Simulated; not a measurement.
# CH2 (singlet): correlated methods under varied settings at distance C1–H2 = 1.252 Å

Aim: run CH2 (singlet) at one geometry under a spread of methods and options, and see what each costs and gives.

Computed with an electronic-structure code, Gaussian basis. Level: the settings change from run to run.

21 further runs of the same task are left out: 15 that didn't finish, 6 set aside as unsound or not needed.

## 1. What is computed

The geometry derives from a PBE0/def2-TZVP stationary point (not a proven minimum). One bond is set to the value named and the two fragments are kept rigid.

3 atoms, charge 0, spin multiplicity 1.

Atoms are counted from 1 here; the program's logs count them from 0.

Bond lengths: C1–H2 1.252 Å, C1–H3 1.113 Å. Angles: H2–C1–H3 101.6°.

## 2. CASSCF(2,3)/cc-pVDZ

Input file in.yaml:

```yaml
crystal:
  periodic: [false, false, false]
  atoms:
    - {symbol: C, position_ang: [0.000000, -0.107398, 0.007767]}
    - {symbol: H, position_ang: [0.000000, 0.683963, -0.962415]}
    - {symbol: H, position_ang: [0.000000, 0.595796, 0.869860]}
basis:
  gaussian: {orbitals: cc-pVDZ}
correlation: {active_space: {window: {electrons: 2, orbitals: 3}}}
```

Run with:

```console
$ dft run in.yaml --threads 1 --pin off --events-out ev --progress --plain --max-ram 2393MiB
```

Log:

```text
Functional definition: HF
  name "HF"
  cite "Fock, Z. Phys. 61, 126 (1930) doi:10.1007/BF01340294"
  parent pbe
  exchange = exact_x
  correlation = 0
221 factors; integrals over basis functions are off by at most 1.5e-3 eV
mean field evaluation 1: about -1057.4211 eV, gradient 8.7e0 eV
mean field evaluation 2: about -1057.4206 eV, gradient 8.6e0 eV
mean field evaluation 4: about -1057.7353 eV, gradient 5.4e-1 eV
mean field evaluation 8: about -1057.7384 eV, gradient 4.3e-5 eV
mean field -1057.73835223 eV, -38.8711674838 hartree, gradient 9.2e-7 eV, S^2 0.000000; 0 other end points of the search recorded, 0 dependent functions left out
reference -1057.73835223 eV, -38.8711674838 hartree; 4, 4 occupied and 20, 20 virtual orbitals, 221 factors
state -1058.54551183 eV, -38.9008300517 hartree
Total energy: -1058.54551183 eV, -38.9008300517 hartree
```

It took 0.15 s on 1 thread of Arm Neoverse V2, shared host.

From the report: 9 determinants; active occupations 1.91, 0.08, 0.01.

## 3. HF/cc-pVDZ

in.yaml: that of step 2 with these lines changed.

```diff
@@ -8,2 +8,5 @@
   gaussian: {orbitals: cc-pVDZ}
-correlation: {active_space: {window: {electrons: 2, orbitals: 3}}}
+magnetization: {spin_polarized: false}
+hamiltonian: {xc: hf, pseudopotentials: {relativity: none}}
+scf: {lower_state_search: off}
+output: {forces: true, orbitals: {seedname: orbitals}}
```

Launched as before.

Log:

```text
Functional definition: HF
  name "HF"
  cite "Fock, Z. Phys. 61, 126 (1930) doi:10.1007/BF01340294"
  parent pbe
  exchange = exact_x
  correlation = 0
these checks for a lower state are left out or cut short: stability, starts, cluster_reference, orbital_swaps, neighbouring_geometries, increment
221 factors; integrals over basis functions are off by at most 1.5e-3 eV
mean field evaluation 1: about -1057.4211 eV, gradient 8.7e0 eV
mean field evaluation 2: about -1057.4206 eV, gradient 8.6e0 eV
mean field evaluation 4: about -1057.7353 eV, gradient 5.4e-1 eV
mean field evaluation 8: about -1057.7384 eV, gradient 4.3e-5 eV
mean field -1057.73835223 eV, -38.8711674838 hartree, gradient 9.2e-7 eV, S^2 0.000000; 0 other end points of the search recorded, 0 dependent functions left out
the calculation of the forces begins
reference -1057.73835223 eV, -38.8711674838 hartree; 4, 4 occupied and 20, 20 virtual orbitals, 221 factors
Total energy: -1057.73835223 eV, -38.8711674838 hartree
Atom 0 at     0.000000    -0.107398     0.007767 Å, force    -0.000000     2.017468    -2.404304 eV/Å
Atom 1 at     0.000000     0.683963    -0.962415 Å, force    -0.000000    -1.996328     2.584695 eV/Å
Atom 2 at     0.000000     0.595796     0.869860 Å, force     0.000000    -0.021140    -0.180391 eV/Å
Dipole moment:     0.000000     0.379237     0.038820 e Å
Checks for a lower state left out: stability, starts, cluster_reference, orbital_swaps, neighbouring_geometries, increment
```

It took 0.09 s on 1 thread of Arm Neoverse V2, shared host.

## 4. HF/def2-SVP

in.yaml: that of step 3 with these lines changed.

```diff
@@ -7,6 +7,6 @@
 basis:
-  gaussian: {orbitals: cc-pVDZ}
+  gaussian: {orbitals: def2-SVP}
 magnetization: {spin_polarized: false}
-hamiltonian: {xc: hf, pseudopotentials: {relativity: none}}
-scf: {lower_state_search: off}
+hamiltonian: {xc: hf}
+scf: {lower_state_search: light}
 output: {forces: true, orbitals: {seedname: orbitals}}
```

Launched as before.

Log:

```text
Functional definition: HF
  name "HF"
  cite "Fock, Z. Phys. 61, 126 (1930) doi:10.1007/BF01340294"
  parent pbe
  exchange = exact_x
  correlation = 0
252 factors; integrals over basis functions are off by at most 1.4e-3 eV
mean field evaluation 1: about -1056.4244 eV, gradient 8.8e0 eV
mean field evaluation 2: about -1056.4241 eV, gradient 8.8e0 eV
mean field evaluation 4: about -1056.7372 eV, gradient 5.5e-1 eV
mean field evaluation 8: about -1056.7402 eV, gradient 7.2e-4 eV
mean field -1056.74017453 eV, -38.8344851297 hartree, gradient 1.0e-5 eV, S^2 0.000000; 0 other end points of the search recorded, 0 dependent functions left out
the calculation of the forces begins
reference -1056.74017453 eV, -38.8344851297 hartree; 4, 4 occupied and 20, 20 virtual orbitals, 252 factors
Total energy: -1056.74017453 eV, -38.8344851297 hartree
Atom 0 at     0.000000    -0.107398     0.007767 Å, force    -0.000000     2.266709    -2.387947 eV/Å
Atom 1 at     0.000000     0.683963    -0.962415 Å, force     0.000000    -2.111464     2.670825 eV/Å
Atom 2 at     0.000000     0.595796     0.869860 Å, force     0.000000    -0.155246    -0.282878 eV/Å
Dipole moment:    -0.000000     0.411134     0.036023 e Å
```

Run time: 0.12 s. Hardware: 1 thread of Arm Neoverse V2, shared host.

## 5. BCCD(T) on UHF/cc-pVDZ

Input file in.yaml:

```yaml
crystal:
  periodic: [false, false, false]
  atoms:
    - {symbol: C, position_ang: [0.000000, -0.107398, 0.007767]}
    - {symbol: H, position_ang: [0.000000, 0.683963, -0.962415]}
    - {symbol: H, position_ang: [0.000000, 0.595796, 0.869860]}
basis:
  gaussian: {orbitals: cc-pVDZ}
magnetization: {spin_polarized: true, initial_magnetization: 0}
correlation: {method: bccd_t, electrons: outside_noble_gas}
output: {forces: true}
```

The command is unchanged.

Log:

```text
Functional definition: HF
  name "HF"
  cite "Fock, Z. Phys. 61, 126 (1930) doi:10.1007/BF01340294"
  parent pbe
  exchange = exact_x
  correlation = 0
221 factors; integrals over basis functions are off by at most 1.5e-3 eV
mean field evaluation 1: about -1057.4211 eV, gradient 6.1e0 eV
mean field evaluation 2: about -1057.4206 eV, gradient 6.1e0 eV
mean field evaluation 4: about -1057.7353 eV, gradient 3.9e-1 eV
mean field evaluation 8: about -1057.7384 eV, gradient 7.6e-7 eV
mean field evaluation 16: about -1058.2077 eV, gradient 3.9e-6 eV
mean field evaluation 32: about -1057.4211 eV, gradient 6.1e0 eV
mean field evaluation 64: about -1053.4259 eV, gradient 1.2e1 eV
mean field evaluation 96: about -1058.2073 eV, gradient 4.1e-2 eV
mean field evaluation 128: about -1057.3387 eV, gradient 8.9e-3 eV
mean field evaluation 160: about -1057.5234 eV, gradient 3.9e0 eV
mean field evaluation 192: about -1057.3387 eV, gradient 6.7e-3 eV
mean field -1058.20768268 eV, -38.8884150595 hartree, gradient 7.6e-6 eV, S^2 0.695873; 6 other end points of the search recorded, 0 dependent functions left out
determinant -1058.20768268 eV, -38.8884150595 hartree, with singles and doubles -1061.60660666 eV, -39.0133232119 hartree
determinant -1057.33867419 eV, -38.8564795866 hartree, with singles and doubles -1061.05304054 eV, -38.9929800324 hartree
1 core orbitals not correlated: weight in the atoms' cores, before any rotation towards them, 1.000 or more for the frozen orbitals, at most 0.000 for the correlated occupied ones
reference -1058.20768268 eV, -38.8884150595 hartree; 3, 3 occupied and 20, 20 virtual orbitals, 221 factors
second order -2.73295455 eV of doubles, -0.00000000 eV of singles
cycle   1  -3.40086080 eV  change   -1.9e-3 eV  update   3.6e-3
cycle   2  -3.40014886 eV  change    7.1e-4 eV  update   2.5e-3
cycle   3  -3.40033952 eV  change   -1.9e-4 eV  update   2.3e-3
cycle   4  -3.40136193 eV  change   -1.0e-3 eV  update   2.2e-3
cycle   5  -3.40248154 eV  change   -1.1e-3 eV  update   2.0e-3
cycle   6  -3.40519467 eV  change   -2.7e-3 eV  update   1.7e-3
cycle   7  -3.40498402 eV  change    2.1e-4 eV  update   1.2e-3
cycle   8  -3.40583109 eV  change   -8.5e-4 eV  update   6.8e-4
cycle   9  -3.40455625 eV  change    1.3e-3 eV  update   4.7e-4
cycle  10  -3.40454289 eV  change    1.3e-5 eV  update   1.5e-4
cycle  11  -3.40441325 eV  change    1.3e-4 eV  update   5.7e-5
cycle  12  -3.40453348 eV  change   -1.2e-4 eV  update   2.1e-5
cycle  13  -3.40451352 eV  change    2.0e-5 eV  update   8.5e-6
cycle  14  -3.40450299 eV  change    1.1e-5 eV  update   2.8e-6
cycle  15  -3.40451081 eV  change   -7.8e-6 eV  update   1.5e-6
cycle  16  -3.40450744 eV  change    3.4e-6 eV  update   8.0e-7
perturbative correction -0.06610174 eV, -0.0024291940 hartree
the calculation of the forces begins
Total energy: -1061.67829185 eV, -39.0159575941 hartree
Atom 0 at     0.000000    -0.107398     0.007767 Å, force    -0.000001     1.663522    -2.408672 eV/Å
Atom 1 at     0.000000     0.683963    -0.962415 Å, force     0.000001    -1.804136     2.016604 eV/Å
Atom 2 at     0.000000     0.595796     0.869860 Å, force     0.000001     0.140613     0.392068 eV/Å
Dipole moment:     0.000000     0.291163     0.034490 e Å
```

It took 0.96 s on 1 thread of Arm Neoverse V2, shared host.

From the report: ⟨S²⟩ of the determinant 0.696 (pure singlet: 0.00); correlation -3.4706 eV; largest double amplitude 0.05. The determinant is far from a pure spin state, so its energy mixes those of several spin states (harmless only where they are near-degenerate, as at dissociation).

## 6. BCCD on UHF/cc-pVDZ

in.yaml: that of step 5 with these lines changed.

```diff
@@ -7,5 +7,5 @@
 basis:
-  gaussian: {orbitals: cc-pVDZ}
+  gaussian: {orbitals: cc-pVDZ, fitting: {mean_field: def2-universal-jkfit}}
 magnetization: {spin_polarized: true, initial_magnetization: 0}
-correlation: {method: bccd_t, electrons: outside_noble_gas}
-output: {forces: true}
+correlation: {method: bccd, electrons: valence}
+accuracy: high
```

Launched as before.

Log:

```text
Functional definition: HF
  name "HF"
  cite "Fock, Z. Phys. 61, 126 (1930) doi:10.1007/BF01340294"
  parent pbe
  exchange = exact_x
  correlation = 0
111 factors; integrals over basis functions are off by at most 3.9e-1 eV
mean field evaluation 1: about -1057.4209 eV, gradient 6.1e0 eV
mean field evaluation 2: about -1057.7066 eV, gradient 1.6e0 eV
mean field evaluation 4: about -1057.7383 eV, gradient 1.3e-1 eV
mean field evaluation 8: about -1057.9062 eV, gradient 1.1e0 eV
mean field evaluation 16: about -1057.7355 eV, gradient 3.9e-1 eV
mean field evaluation 32: about -1057.3345 eV, gradient 5.3e-1 eV
mean field evaluation 64: about -1058.2079 eV, gradient 2.7e-4 eV
mean field evaluation 96: about -1057.1922 eV, gradient 3.5e0 eV
mean field evaluation 128: about -1057.3257 eV, gradient 7.3e-1 eV
mean field -1058.20792140 eV, -38.8884238324 hartree, gradient 1.1e-8 eV, S^2 0.695854; 6 other end points of the search recorded, 0 dependent functions left out
determinant -1058.20792140 eV, -38.8884238324 hartree, with singles and doubles -1061.60591292 eV, -39.0132977174 hartree
determinant -1057.33887512 eV, -38.8564869708 hartree, with singles and doubles -1061.05255994 eV, -38.9929623704 hartree
1 core orbitals not correlated: weight in the atoms' cores, before any rotation towards them, 1.000 or more for the frozen orbitals, at most 0.000 for the correlated occupied ones
reference -1058.20792140 eV, -38.8884238324 hartree; 3, 3 occupied and 20, 20 virtual orbitals, 111 factors
second order -2.72884332 eV of doubles, -0.00000000 eV of singles
cycle   1  -3.39994145 eV  change   -1.9e-3 eV  update   3.6e-3
cycle   2  -3.39922715 eV  change    7.1e-4 eV  update   2.5e-3
cycle   3  -3.39942220 eV  change   -2.0e-4 eV  update   2.3e-3
cycle   4  -3.40044358 eV  change   -1.0e-3 eV  update   2.2e-3
cycle   5  -3.40154754 eV  change   -1.1e-3 eV  update   2.0e-3
cycle   6  -3.40429813 eV  change   -2.8e-3 eV  update   1.7e-3
cycle   7  -3.40406200 eV  change    2.4e-4 eV  update   1.2e-3
cycle   8  -3.40495418 eV  change   -8.9e-4 eV  update   6.9e-4
cycle   9  -3.40366634 eV  change    1.3e-3 eV  update   4.8e-4
cycle  10  -3.40363366 eV  change    3.3e-5 eV  update   1.5e-4
cycle  11  -3.40349754 eV  change    1.4e-4 eV  update   5.7e-5
cycle  12  -3.40362041 eV  change   -1.2e-4 eV  update   2.1e-5
cycle  13  -3.40359983 eV  change    2.1e-5 eV  update   8.5e-6
cycle  14  -3.40359049 eV  change    9.3e-6 eV  update   2.8e-6
cycle  15  -3.40359683 eV  change   -6.3e-6 eV  update   1.4e-6
cycle  16  -3.40359398 eV  change    2.8e-6 eV  update   7.3e-7
cycle  17  -3.40359474 eV  change   -7.6e-7 eV  update   3.7e-7
cycle  18  -3.40359477 eV  change   -2.5e-8 eV  update   1.3e-7
cycle  19  -3.40359472 eV  change    5.1e-8 eV  update   7.0e-8
cycle  20  -3.40359474 eV  change   -2.5e-8 eV  update   4.6e-8
cycle  21  -3.40359465 eV  change    9.6e-8 eV  update   3.6e-8
cycle  22  -3.40359466 eV  change   -1.3e-8 eV  update   2.0e-8
cycle  23  -3.40359475 eV  change   -9.5e-8 eV  update   8.7e-8
cycle  24  -3.40359477 eV  change   -1.3e-8 eV  update   5.1e-8
cycle  25  -3.40359476 eV  change    3.7e-9 eV  update   3.5e-8
cycle  26  -3.40359476 eV  change   -1.4e-9 eV  update   2.6e-8
cycle  27  -3.40359477 eV  change   -3.8e-9 eV  update   1.5e-8
cycle  28  -3.40359477 eV  change   3.0e-10 eV  update   5.9e-9
cycle  29  -3.40359477 eV  change  -6.2e-10 eV  update   1.9e-9
cycle  30  -3.40359477 eV  change  -9.3e-10 eV  update  8.4e-10
cycle  31  -3.40359477 eV  change  -2.3e-10 eV  update  3.2e-10
Total energy: -1061.61151617 eV, -39.0135036331 hartree
```

Run time: 0.48 s. Hardware: 1 thread of Arm Neoverse V2, shared host.

From the report: ⟨S²⟩ of the determinant 0.696 (pure singlet: 0.00); correlation -3.4036 eV; largest double amplitude 0.05. The determinant is far from a pure spin state, so its energy mixes those of several spin states (harmless only where they are near-degenerate, as at dissociation).

## 7. MP2 on RHF/cc-pVDZ

Input file in.yaml:

```yaml
crystal:
  periodic: [false, false, false]
  atoms:
    - {symbol: C, position_ang: [0.000000, -0.107398, 0.007767]}
    - {symbol: H, position_ang: [0.000000, 0.683963, -0.962415]}
    - {symbol: H, position_ang: [0.000000, 0.595796, 0.869860]}
basis:
  gaussian: {orbitals: cc-pVDZ}
magnetization: {spin_polarized: false}
correlation: {method: mp2, electrons: all}
```

Same command.

Log:

```text
Functional definition: HF
  name "HF"
  cite "Fock, Z. Phys. 61, 126 (1930) doi:10.1007/BF01340294"
  parent pbe
  exchange = exact_x
  correlation = 0
221 factors; integrals over basis functions are off by at most 1.5e-3 eV
mean field evaluation 1: about -1057.4211 eV, gradient 8.7e0 eV
mean field evaluation 2: about -1057.4206 eV, gradient 8.6e0 eV
mean field evaluation 4: about -1057.7353 eV, gradient 5.4e-1 eV
mean field evaluation 8: about -1057.7384 eV, gradient 4.3e-5 eV
mean field -1057.73835223 eV, -38.8711674838 hartree, gradient 9.2e-7 eV, S^2 0.000000; 0 other end points of the search recorded, 0 dependent functions left out; unrestricted orbitals would lower it
mean field evaluation 16: about -1058.2046 eV, gradient 2.5e-1 eV
reference -1057.73835223 eV, -38.8711674838 hartree; 4, 4 occupied and 20, 20 virtual orbitals, 221 factors
second order -3.10995891 eV of doubles, -0.00000000 eV of singles
Total energy: -1060.84831114 eV, -38.9854563656 hartree
```

Run time: 0.09 s. Hardware: 1 thread of Arm Neoverse V2, shared host.

## 8. CCSD on RHF/6-31G*

in.yaml: that of step 7 with these lines changed.

```diff
@@ -7,4 +7,5 @@
 basis:
-  gaussian: {orbitals: cc-pVDZ}
+  gaussian: {orbitals: "6-31G*"}
 magnetization: {spin_polarized: false}
-correlation: {method: mp2, electrons: all}
+correlation: {method: ccsd, electrons: all}
+output: {forces: true}
```

Launched as before.

Log:

```text
Functional definition: HF
  name "HF"
  cite "Fock, Z. Phys. 61, 126 (1930) doi:10.1007/BF01340294"
  parent pbe
  exchange = exact_x
  correlation = 0
207 factors; integrals over basis functions are off by at most 8.2e-4 eV
mean field evaluation 1: about -1057.1720 eV, gradient 8.9e0 eV
mean field evaluation 2: about -1057.1714 eV, gradient 8.9e0 eV
mean field evaluation 4: about -1057.4597 eV, gradient 5.6e-1 eV
mean field evaluation 8: about -1057.4625 eV, gradient 6.5e-4 eV
mean field evaluation 16: about -1057.4625 eV, gradient 2.3e-6 eV
mean field -1057.46251754 eV, -38.8610307458 hartree, gradient 2.3e-6 eV, S^2 0.000000; 0 other end points of the search recorded, 0 dependent functions left out; unrestricted orbitals would lower it
reference -1057.46251754 eV, -38.8610307458 hartree; 4, 4 occupied and 15, 15 virtual orbitals, 207 factors
second order -2.82703782 eV of doubles, -0.00000000 eV of singles
cycle   1  -3.29077469 eV  change   -4.6e-1 eV  update   5.4e-2
cycle   2  -3.51430060 eV  change   -2.2e-1 eV  update   2.7e-2
cycle   3  -3.55032427 eV  change   -3.6e-2 eV  update   1.2e-2
cycle   4  -3.55479355 eV  change   -4.5e-3 eV  update   5.3e-3
cycle   5  -3.55601196 eV  change   -1.2e-3 eV  update   2.0e-3
cycle   6  -3.55643308 eV  change   -4.2e-4 eV  update   7.2e-4
cycle   7  -3.55646482 eV  change   -3.2e-5 eV  update   1.8e-4
cycle   8  -3.55642422 eV  change    4.1e-5 eV  update   4.5e-5
cycle   9  -3.55645653 eV  change   -3.2e-5 eV  update   1.1e-5
cycle  10  -3.55644820 eV  change    8.3e-6 eV  update   3.5e-6
cycle  11  -3.55644842 eV  change   -2.1e-7 eV  update   1.3e-6
the calculation of the forces begins
Total energy: -1061.01896596 eV, -38.9917278145 hartree
Atom 0 at     0.000000    -0.107398     0.007767 Å, force     0.000000     1.362919    -2.204185 eV/Å
Atom 1 at     0.000000     0.683963    -0.962415 Å, force    -0.000000    -1.592613     2.190967 eV/Å
Atom 2 at     0.000000     0.595796     0.869860 Å, force     0.000000     0.229693     0.013218 eV/Å
Dipole moment:     0.000000     0.347463     0.039865 e Å
```

Wall time 0.18 s (1 thread of Arm Neoverse V2, shared host).

From the report: correlation -3.5564 eV; T1 0.010; largest double amplitude 0.14.

(Part 1 of 2 ends here.)
